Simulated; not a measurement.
**AlSiH (singlet): correlated methods under varied settings at scale of all distances = 2.399**

What do other methods and options give for AlSiH (singlet) at this geometry, and how long do they take?

Program: an electronic-structure code, Gaussian basis. Level of theory: the settings change from run to run. These are calculated values, not measurements.

20 further runs of the same task are left out: 2 for a mislabelled method, 1 for a known fault of the program, 12 that didn't finish, 5 set aside as unsound or not needed.

## (1) The system

The geometry derives from a PBE0/def2-TZVP stationary point (not a proven minimum). All distances are scaled together.

3 atoms, charge 0, spin multiplicity 1.

Atoms are counted from 1 here; the program's logs count them from 0.

No contacts short enough for the rule that draws bonds.

## (2) CCSD on RHF/cc-pVTZ

in.yaml reads:

```yaml
crystal:
  periodic: [false, false, false]
  atoms:
    - {symbol: Si, position_ang: [0.000000, 0.000000, 5.039830]}
    - {symbol: Al, position_ang: [0.000000, 0.000000, -0.606945]}
    - {symbol: H, position_ang: [0.000000, 0.000000, -4.432885]}
basis:
  gaussian: {orbitals: cc-pVTZ}
magnetization: {spin_polarized: false}
correlation: {method: ccsd, electrons: valence, diis_vectors: 1}
```

Launch:

```console
> dft run in.yaml --threads 1 --pin off --events-out ev --progress --plain --max-ram 2393MiB
```

The program printed, cut to the lines that bear on the results:

```text
Functional definition: HF
  name "HF"
  cite "Fock, Z. Phys. 61, 126 (1930) doi:10.1007/BF01340294"
  parent pbe
[...]
486 factors; integrals over basis functions are off by at most 1.4e-3 eV
[...]
mean field -14452.46294856 eV, -531.1182171285 hartree, gradient 2.9e-6 eV, S^2 0.000000; 12 other end points of the search recorded, 0 dependent functions left out; unrestricted orbitals would lower it
[...]
determinant -14452.46294856 eV, -531.1182171285 hartree, with singles and doubles -14458.13558877 eV, -531.3266828111 hartree
determinant -14452.37065353 eV, -531.1148253486 hartree, with singles and doubles -14458.04404165 eV, -531.3233185166 hartree
determinant -14452.37065353 eV, -531.1148253486 hartree, with singles and doubles -14458.04404275 eV, -531.3233185569 hartree
determinant -14444.77342215 eV, -530.8356322449 hartree, with no singles and doubles
determinant -14452.46294856 eV, -531.1182171285 hartree, with singles and doubles -14458.06017786 eV, -531.3239115113 hartree
determinant -14452.46294856 eV, -531.1182171285 hartree, with singles and doubles -14458.10495395 eV, -531.3255570022 hartree
determinant -14452.37065353 eV, -531.1148253486 hartree, with singles and doubles -14458.14134836 eV, -531.3268944719 hartree
determinant -14452.37065353 eV, -531.1148253486 hartree, with singles and doubles -14458.14135101 eV, -531.3268945696 hartree
unrestricted determinant -14455.65863294 eV, -531.2356563631 hartree, S^2 2.0346
10 core orbitals not correlated: weight in the atoms' cores, before any rotation towards them, 1.000 or more for the frozen orbitals, at most 0.000 for the correlated occupied ones
reference -14452.37065353 eV, -531.1148253486 hartree; 4, 4 occupied and 68, 68 virtual orbitals, 486 factors
second order -3.78513144 eV of doubles, -0.00000000 eV of singles
cycle   1  -5.77070024 eV  change   -5.4e-6 eV  update   4.1e-6
[...]
cycle   8  -5.77071222 eV  change   -1.5e-6 eV  update   2.0e-6
WARN: in the space of 8 natural orbitals, full CI finds another state of this spin 0.324 eV below this run's state, or below the method's energy where it doesn't find this run's state
Total energy: -14458.14136575 eV, -531.3268951111 hartree
```

Wall time 21 s (1 thread of Arm Neoverse V1, shared host).

From the report: correlation -5.7707 eV; T1 0.117; largest double amplitude 0.29. The report marks this result as in doubt.

## (3) BCCD(T) on RHF/6-31G

Edit in.yaml of step 2 so:

```diff
@@ -7,4 +7,4 @@
 basis:
-  gaussian: {orbitals: cc-pVTZ}
+  gaussian: {orbitals: 6-31G}
 magnetization: {spin_polarized: false}
-correlation: {method: ccsd, electrons: valence, diis_vectors: 1}
+correlation: {method: bccd_t, electrons: valence}
```

Same command.

The program printed, cut to the lines that bear on the results:

```text
Functional definition: HF
  name "HF"
  cite "Fock, Z. Phys. 61, 126 (1930) doi:10.1007/BF01340294"
  parent pbe
[...]
311 factors; integrals over basis functions are off by at most 2.6e-4 eV
[...]
mean field -14450.75976305 eV, -531.0556262154 hartree, gradient 6.5e-6 eV, S^2 0.000000; 11 other end points of the search recorded, 0 dependent functions left out; unrestricted orbitals would lower it
[...]
determinant -14450.75976305 eV, -531.0556262154 hartree, with singles and doubles -14454.22048395 eV, -531.1828053626 hartree
determinant -14450.71337898 eV, -531.0539216320 hartree, with singles and doubles -14454.55404654 eV, -531.1950635616 hartree
determinant -14450.71337898 eV, -531.0539216320 hartree, with singles and doubles -14454.55404601 eV, -531.1950635422 hartree
determinant -14450.75976305 eV, -531.0556262154 hartree, with singles and doubles -14454.58856165 eV, -531.1963319684 hartree
determinant -14450.71337898 eV, -531.0539216320 hartree, with singles and doubles -14454.64718575 eV, -531.1984863646 hartree
determinant -14450.71337898 eV, -531.0539216320 hartree, with singles and doubles -14454.64718287 eV, -531.1984862586 hartree
unrestricted determinant -14454.18163289 eV, -531.1813776126 hartree, S^2 2.0003
10 core orbitals not correlated: weight in the atoms' cores, before any rotation towards them, 1.000 or more for the frozen orbitals, at most 0.000 for the correlated occupied ones
reference -14450.71337898 eV, -531.0539216320 hartree; 4, 4 occupied and 14, 14 virtual orbitals, 311 factors
second order -2.09389910 eV of doubles, -0.00000000 eV of singles
cycle   1  -4.01425087 eV  change   -8.0e-2 eV  update   2.3e-1
[...]
cycle  25  -3.93549859 eV  change   -2.1e-6 eV  update   3.6e-6
perturbative correction -0.07983047 eV, -0.0029337156 hartree
WARN: these amplitudes may be one of several solutions (largest doubles amplitude 0.50, level shift 0.00 eV)
WARN: in the space of 8 natural orbitals, full CI finds another state of this spin 0.757 eV below this run's state, or below the method's energy where it doesn't find this run's state
Total energy: -14454.72870804 eV, -531.2014822533 hartree
```

It took 3 s on 1 thread of Arm Neoverse V1, shared host.

From the report: correlation -4.0153 eV; largest double amplitude 0.50. The report flags that the cluster equations may have other roots.

## (4) MRCISD+Q(relaxed)(2,5)/6-31G

Edit in.yaml of step 3 so:

```diff
@@ -8,3 +8,2 @@
   gaussian: {orbitals: 6-31G}
-magnetization: {spin_polarized: false}
-correlation: {method: bccd_t, electrons: valence}
+correlation: {method: fic_mrcisd_q_relaxed, electrons: outside_noble_gas, active_space: {window: {electrons: 2, orbitals: 5}}}
```

The command is unchanged.

The program printed, cut to the lines that bear on the results:

```text
Functional definition: HF
  name "HF"
  cite "Fock, Z. Phys. 61, 126 (1930) doi:10.1007/BF01340294"
  parent pbe
[...]
311 factors; integrals over basis functions are off by at most 2.6e-4 eV
[...]
mean field -14450.75976305 eV, -531.0556262154 hartree, gradient 6.5e-6 eV, S^2 0.000000; 11 other end points of the search recorded, 0 dependent functions left out; unrestricted orbitals would lower it
reference -14450.75976305 eV, -531.0556262154 hartree; 14, 14 occupied and 14, 14 virtual orbitals, 311 factors
state -14452.75437436 eV, -531.1289268290 hartree
contracted CI cycle   1: correlation 0.00000000 eV, 0.0000000000 hartree, residual 6.09e0 eV
contracted CI cycle   2: correlation -1.68875391 eV, -0.0620605615 hartree, residual 1.15e0 eV
contracted CI cycle   3: correlation -1.74679132 eV, -0.0641933971 hartree, residual 3.90e-1 eV
contracted CI cycle   4: correlation -1.75391164 eV, -0.0644550639 hartree, residual 2.70e-1 eV
[...]
contracted CI cycle  11: correlation -2.49963943 eV, -0.0918600548 hartree, residual 3.03e-3 eV
contracted CI cycle  12: correlation -2.49964003 eV, -0.0918600769 hartree, residual 1.90e-3 eV
contracted CI cycle  13: correlation -2.49964023 eV, -0.0918600840 hartree, residual 7.18e-4 eV
contracted CI cycle  14: correlation -2.49964025 eV, -0.0918600847 hartree, residual 2.85e-4 eV
contracted CI cycle  15: correlation -2.49964025 eV, -0.0918600848 hartree, residual 1.08e-4 eV
state -14451.65073658 eV, -531.0883688885 hartree; corrected -14455.10455487 eV, -531.2152943695 hartree
state -14451.65073658 eV, -531.0883688885 hartree; corrected -14455.10455487 eV, -531.2152943695 hartree
the orbitals are reached from a further start. From the first start the search ends at -14452.75437366 eV, -531.1289268033 hartree
WARN: the results are in doubt because another end's mean lies 1.104 eV lower, and its corrected mean 0.379 eV higher
Total energy: -14455.10455487 eV, -531.2152943695 hartree
In doubt: another end's mean lies 1.104 eV lower, and its corrected mean 0.379 eV higher
```

Wall time 8.5 s (1 thread of Arm Neoverse V1, shared host).

From the report: 11 determinants; active occupations 1.89, 0.04, 0.04, 0.02, 0.00. Mind the lines of doubt at the end of the log.

## (5) HF/6-31G

Edit in.yaml of step 4 so:

```diff
@@ -8,2 +8,4 @@
   gaussian: {orbitals: 6-31G}
-correlation: {method: fic_mrcisd_q_relaxed, electrons: outside_noble_gas, active_space: {window: {electrons: 2, orbitals: 5}}}
+magnetization: {spin_polarized: true, initial_magnetization: 0}
+hamiltonian: {xc: hf}
+output: {forces: true, orbitals: {seedname: orbitals}}
```

Launched as before.

The program printed, cut to the lines that bear on the results:

```text
Functional definition: HF
  name "HF"
  cite "Fock, Z. Phys. 61, 126 (1930) doi:10.1007/BF01340294"
  parent pbe
[...]
311 factors; integrals over basis functions are off by at most 2.6e-4 eV
[...]
mean field -14454.18163289 eV, -531.1813776127 hartree, gradient 4.8e-9 eV, S^2 2.000296; 17 other end points of the search recorded, 0 dependent functions left out
[...]
reference -14454.18163289 eV, -531.1813776127 hartree; 14, 14 occupied and 14, 14 virtual orbitals, 311 factors
Total energy: -14454.18163289 eV, -531.1813776127 hartree
Atom 0 at     0.000000     0.000000     5.039830 Å, force     0.000000    -0.000000    -0.008662 eV/Å
Atom 1 at     0.000000     0.000000    -0.606945 Å, force     0.000000    -0.000000     0.009363 eV/Å
Atom 2 at     0.000000     0.000000    -4.432885 Å, force     0.000000     0.000000    -0.000700 eV/Å
Dipole moment:    -0.000000    -0.000000     0.013074 e Å
```

Wall time 1.7 s (1 thread of Arm Neoverse V1, shared host).

From the report: ⟨S²⟩ of the determinant 2.000 (pure singlet: 0.00). The determinant is far from a pure spin state, so its energy mixes those of several spin states (harmless only where they are near-degenerate, as at dissociation).

## (6) MRCISD+Q(6,6)/6-31G

in.yaml reads:

```yaml
crystal:
  periodic: [false, false, false]
  atoms:
    - {symbol: Si, position_ang: [0.000000, 0.000000, 5.039830]}
    - {symbol: Al, position_ang: [0.000000, 0.000000, -0.606945]}
    - {symbol: H, position_ang: [0.000000, 0.000000, -4.432885]}
basis:
  gaussian: {orbitals: 6-31G}
correlation: {method: fic_mrcisd_q, electrons: outside_noble_gas, active_space: {window: {electrons: 6, orbitals: 6}, states: [{multiplicity: 1, weights: [1, 1, 1]}, {multiplicity: 3, weights: [1]}]}}
scf: {lower_state_search: light}
```

Same command.

The program printed:

```text
Functional definition: HF
  name "HF"
  cite "Fock, Z. Phys. 61, 126 (1930) doi:10.1007/BF01340294"
  parent pbe
  exchange = exact_x
  correlation = 0
527 factors; integrals over basis functions are off by at most 4.5e-8 eV
mean field evaluation 1: about -14448.8929 eV, gradient 1.1e1 eV
mean field evaluation 2: about -14448.8930 eV, gradient 1.1e1 eV
mean field evaluation 4: about -14450.7440 eV, gradient 1.2e0 eV
mean field evaluation 8: about -14450.7598 eV, gradient 2.1e-3 eV
mean field evaluation 16: about -14450.6541 eV, gradient 2.2e0 eV
mean field evaluation 32: about -14450.7134 eV, gradient 5.8e-5 eV
mean field evaluation 64: about -14450.7175 eV, gradient 1.9e-1 eV
mean field evaluation 96: about -14449.7770 eV, gradient 6.0e0 eV
mean field evaluation 128: about -14448.5292 eV, gradient 1.1e0 eV
mean field evaluation 160: about -14450.7598 eV, gradient 8.9e-4 eV
mean field -14450.75978931 eV, -531.0556271803 hartree, gradient 9.8e-6 eV, S^2 0.000000; 11 other end points of the search recorded, 0 dependent functions left out; unrestricted orbitals would lower it
[... 1 line left out ...]
state -14454.46906813 eV, -531.1919406627 hartree
state -14454.45177238 eV, -531.1913050557 hartree
state -14454.43678010 eV, -531.1907540994 hartree
contracted CI cycle   1: correlation 0.00000000 eV, 0.0000000000 hartree, residual 4.90e0 eV
contracted CI cycle   2: correlation -1.09148461 eV, -0.0401113194 hartree, residual 8.94e-1 eV
contracted CI cycle   3: correlation -1.12531852 eV, -0.0413546927 hartree, residual 1.67e-1 eV
contracted CI cycle   4: correlation -1.12636355 eV, -0.0413930968 hartree, residual 5.64e-2 eV
contracted CI cycle   5: correlation -1.12646038 eV, -0.0413966553 hartree, residual 1.26e-2 eV
contracted CI cycle   6: correlation -1.12647459 eV, -0.0413971777 hartree, residual 7.61e-3 eV
contracted CI cycle   7: correlation -1.12648150 eV, -0.0413974317 hartree, residual 6.29e-3 eV
contracted CI cycle   8: correlation -1.12648303 eV, -0.0413974878 hartree, residual 3.34e-3 eV
contracted CI cycle   9: correlation -1.12648349 eV, -0.0413975048 hartree, residual 1.46e-3 eV
contracted CI cycle  10: correlation -1.12648363 eV, -0.0413975099 hartree, residual 1.02e-3 eV
state -14454.46906813 eV, -531.1919406627 hartree; corrected -14455.66426559 eV, -531.2358633592 hartree
contracted CI cycle   1: correlation 0.00000000 eV, 0.0000000000 hartree, residual 4.91e0 eV
contracted CI cycle   2: correlation -1.10179408 eV, -0.0404901857 hartree, residual 9.05e-1 eV
contracted CI cycle   3: correlation -1.13610292 eV, -0.0417510122 hartree, residual 1.68e-1 eV
contracted CI cycle   4: correlation -1.13715460 eV, -0.0417896607 hartree, residual 5.62e-2 eV
contracted CI cycle   5: correlation -1.13724598 eV, -0.0417930189 hartree, residual 1.14e-2 eV
contracted CI cycle   6: correlation -1.13725368 eV, -0.0417933018 hartree, residual 4.28e-3 eV
contracted CI cycle   7: correlation -1.13725533 eV, -0.0417933625 hartree, residual 3.26e-3 eV
contracted CI cycle   8: correlation -1.13725572 eV, -0.0417933767 hartree, residual 1.56e-3 eV
contracted CI cycle   9: correlation -1.13725583 eV, -0.0417933808 hartree, residual 7.48e-4 eV
state -14454.45177238 eV, -531.1913050557 hartree; corrected -14455.65921042 eV, -531.2356775851 hartree
contracted CI cycle   1: correlation 0.00000000 eV, 0.0000000000 hartree, residual 4.91e0 eV
contracted CI cycle   2: correlation -1.10200189 eV, -0.0404978226 hartree, residual 9.09e-1 eV
contracted CI cycle   3: correlation -1.13649402 eV, -0.0417653850 hartree, residual 1.66e-1 eV
contracted CI cycle   4: correlation -1.13754425 eV, -0.0418039801 hartree, residual 5.57e-2 eV
contracted CI cycle   5: correlation -1.13763569 eV, -0.0418073403 hartree, residual 1.23e-2 eV
contracted CI cycle   6: correlation -1.13764787 eV, -0.0418077882 hartree, residual 6.76e-3 eV
contracted CI cycle   7: correlation -1.13765347 eV, -0.0418079940 hartree, residual 5.88e-3 eV
[... 412 lines left out ...]
contracted CI cycle  40: correlation -1.28797121 eV, -0.0473320691 hartree, residual 2.38e-3 eV
contracted CI cycle  41: correlation -1.28797155 eV, -0.0473320816 hartree, residual 1.90e-3 eV
contracted CI cycle  42: correlation -1.28797201 eV, -0.0473320985 hartree, residual 2.92e-3 eV
contracted CI cycle  43: correlation -1.28797349 eV, -0.0473321528 hartree, residual 6.47e-3 eV
contracted CI cycle  44: correlation -1.28795885 eV, -0.0473316146 hartree, residual 2.99e-2 eV
contracted CI cycle  45: correlation -1.28796951 eV, -0.0473320065 hartree, residual 4.90e-3 eV
contracted CI cycle  46: correlation -1.28797040 eV, -0.0473320391 hartree, residual 2.54e-3 eV
contracted CI cycle  47: correlation -1.28797074 eV, -0.0473320517 hartree, residual 1.61e-3 eV
contracted CI cycle  48: correlation -1.28797087 eV, -0.0473320563 hartree, residual 8.45e-4 eV
contracted CI cycle  49: correlation -1.28797090 eV, -0.0473320575 hartree, residual 4.70e-4 eV
contracted CI cycle  50: correlation -1.28797091 eV, -0.0473320580 hartree, residual 3.29e-4 eV
contracted CI cycle  51: correlation -1.28797092 eV, -0.0473320584 hartree, residual 4.80e-4 eV
contracted CI cycle  52: correlation -1.28797099 eV, -0.0473320609 hartree, residual 1.60e-3 eV
contracted CI cycle  53: correlation -1.28797066 eV, -0.0473320487 hartree, residual 2.46e-3 eV
contracted CI cycle  54: correlation -1.28797081 eV, -0.0473320542 hartree, residual 7.89e-4 eV
contracted CI cycle  55: correlation -1.28797085 eV, -0.0473320556 hartree, residual 5.16e-4 eV
contracted CI cycle  56: correlation -1.28797086 eV, -0.0473320562 hartree, residual 3.92e-4 eV
contracted CI cycle  57: correlation -1.28797088 eV, -0.0473320567 hartree, residual 3.80e-4 eV
contracted CI cycle  58: correlation -1.28797089 eV, -0.0473320571 hartree, residual 3.51e-4 eV
contracted CI cycle  59: correlation -1.28797090 eV, -0.0473320576 hartree, residual 4.68e-4 eV
contracted CI cycle  60: correlation -1.28797092 eV, -0.0473320583 hartree, residual 6.40e-4 eV
contracted CI cycle  61: correlation -1.28797095 eV, -0.0473320595 hartree, residual 6.01e-4 eV
contracted CI cycle  62: correlation -1.28797097 eV, -0.0473320603 hartree, residual 4.01e-4 eV
contracted CI cycle  63: correlation -1.28797099 eV, -0.0473320608 hartree, residual 3.85e-4 eV
contracted CI cycle  64: correlation -1.28797101 eV, -0.0473320617 hartree, residual 7.76e-4 eV
contracted CI cycle  65: correlation -1.28797076 eV, -0.0473320523 hartree, residual 4.14e-3 eV
contracted CI cycle  66: correlation -1.28797093 eV, -0.0473320588 hartree, residual 5.95e-4 eV
contracted CI cycle  67: correlation -1.28797095 eV, -0.0473320592 hartree, residual 2.47e-4 eV
contracted CI cycle  68: correlation -1.28797095 eV, -0.0473320593 hartree, residual 1.62e-4 eV
contracted CI cycle  69: correlation -1.28797095 eV, -0.0473320594 hartree, residual 1.43e-4 eV
contracted CI cycle  70: correlation -1.28797095 eV, -0.0473320595 hartree, residual 1.66e-4 eV
contracted CI cycle  71: correlation -1.28797096 eV, -0.0473320596 hartree, residual 2.17e-4 eV
contracted CI cycle  72: correlation -1.28797096 eV, -0.0473320597 hartree, residual 2.26e-4 eV
contracted CI cycle  73: correlation -1.28797096 eV, -0.0473320599 hartree, residual 1.77e-4 eV
contracted CI cycle  74: correlation -1.28797097 eV, -0.0473320600 hartree, residual 2.23e-4 eV
contracted CI cycle  75: correlation -1.28797098 eV, -0.0473320603 hartree, residual 5.46e-4 eV
contracted CI cycle  76: correlation -1.28797088 eV, -0.0473320569 hartree, residual 1.98e-3 eV
contracted CI cycle  77: correlation -1.28797095 eV, -0.0473320592 hartree, residual 4.68e-4 eV
contracted CI cycle  78: correlation -1.28797096 eV, -0.0473320596 hartree, residual 3.05e-4 eV
contracted CI cycle  79: correlation -1.28797096 eV, -0.0473320597 hartree, residual 1.42e-4 eV
contracted CI cycle  80: correlation -1.28797096 eV, -0.0473320598 hartree, residual 5.55e-5 eV
state -14453.11949287 eV, -531.1423446868 hartree; corrected -14454.54789299 eV, -531.1948374228 hartree
state -14454.46906813 eV, -531.1919406627 hartree; corrected -14455.66426559 eV, -531.2358633592 hartree
state -14454.45177238 eV, -531.1913050557 hartree; corrected -14455.65921042 eV, -531.2356775851 hartree
state -14454.43678010 eV, -531.1907540994 hartree; corrected -14455.64474200 eV, -531.2351458807 hartree
state -14454.46967793 eV, -531.1919630723 hartree; corrected -14455.66525124 eV, -531.2358995812 hartree
2 active orbitals were swapped for others, from the solution at -14454.10107781 eV, -531.1784172681 hartree to that at -14454.45681708 eV, -531.1914904450 hartree; typed "places" are swapped only where nearly empty or full, and so, without "given_window_search", are "orbital_numbers", "shells" and a window whose orbitals a file names under [Active]
Total energy: -14455.65836731 eV, -531.2356466015 hartree
```

It took 27 s on 1 thread of Arm Neoverse V1, shared host.

From the report: 200 determinants; active occupations (of the averaged states) 1.97, 1.00, 1.00, 0.76, 0.76, 0.52.

## (7) NEVPT2(6,3)/def2-SVP

in.yaml reads:

```yaml
crystal:
  periodic: [false, false, false]
  atoms:
    - {symbol: Si, position_ang: [0.000000, 0.000000, 5.039830]}
    - {symbol: Al, position_ang: [0.000000, 0.000000, -0.606945]}
    - {symbol: H, position_ang: [0.000000, 0.000000, -4.432885]}
basis:
  gaussian: {orbitals: def2-SVP}
correlation: {method: sc_nevpt2, electrons: valence, active_space: {window: {electrons: 6, orbitals: 3}}}
```

The command is unchanged.

The program printed, cut to the lines that bear on the results:

```text
Functional definition: HF
  name "HF"
  cite "Fock, Z. Phys. 61, 126 (1930) doi:10.1007/BF01340294"
  parent pbe
[...]
378 factors; integrals over basis functions are off by at most 3.3e-4 eV
[...]
mean field -14446.98965156 eV, -530.9170771734 hartree, gradient 9.1e-6 eV, S^2 0.000000; 7 other end points of the search recorded, 0 dependent functions left out; unrestricted orbitals would lower it
reference -14446.98965156 eV, -530.9170771734 hartree; 14, 14 occupied and 27, 27 virtual orbitals, 378 factors
state -14446.98965156 eV, -530.9170771734 hartree
state -14446.98965156 eV, -530.9170771734 hartree; corrected -14449.54319248 eV, -531.0109180716 hartree
WARN: 3 active orbitals are nearly empty or full. The corrections depend on them more than the energy does, and are more stable in an active space without them
Total energy: -14449.54319248 eV, -531.0109180716 hartree
```

Run time: 0.72 s. Hardware: 1 thread of Arm Neoverse V1, shared host.

From the report: 1 determinant; active occupations 2.00, 2.00, 2.00. The report marks this result as in doubt.

[end of part 1 of 2]
